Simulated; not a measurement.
Results of r²SCAN (PAW) for fcc Ir.

Settings: plane-wave cutoff 600 eV, 30×30×30 k mesh, Fermi–Dirac smearing of width 0.078 eV, no spin polarisation, scalar-relativistic PAW data made under PBE.

Computed at the level's own relaxed cell.

Elastic tensor (GPa, Voigt notation, ions relaxed):

```
  633.5   248.9   248.9     0.0     0.0     0.0
  248.9   633.5   248.9     0.0     0.0     0.0
  248.9   248.9   633.5     0.0     0.0     0.0
    0.0     0.0     0.0   276.9     0.0     0.0
    0.0     0.0     0.0     0.0   276.9     0.0
    0.0     0.0     0.0     0.0     0.0   276.9
```

Worked from these constants: the tetragonal shear constant is C′ = (C11 − C12)/2 = 192.3 GPa against C44 = 276.9 GPa, so the tetragonal shear is the softer. The Zener ratio C44/C′ is 1.44 (1 for an isotropic solid), and the Cauchy pressure C12 − C44 is -28.0 GPa. With C11 + 2C12 = 1131.3 GPa all three Born conditions hold; they don't test modes at the zone boundary.

Measured, for comparison: elastic constant C11 590 GPa, elastic constant C12 249 GPa, elastic constant C44 262 GPa (temperature not stated, not corrected to a static lattice; as tabulated in Mehl and Papaconstantopoulos (1996), arXiv:mtrl-th/9602003). Computed less measured: elastic constant C11 +7 %, elastic constant C12 -0.1 %, elastic constant C44 +6 %. A static lattice is as a rule a little smaller and stiffer than an uncorrected measurement, which can account for part of this in the elastic constant C44.

Spin–orbit coupling is not included.

Static lattice: no zero-point or thermal effects.
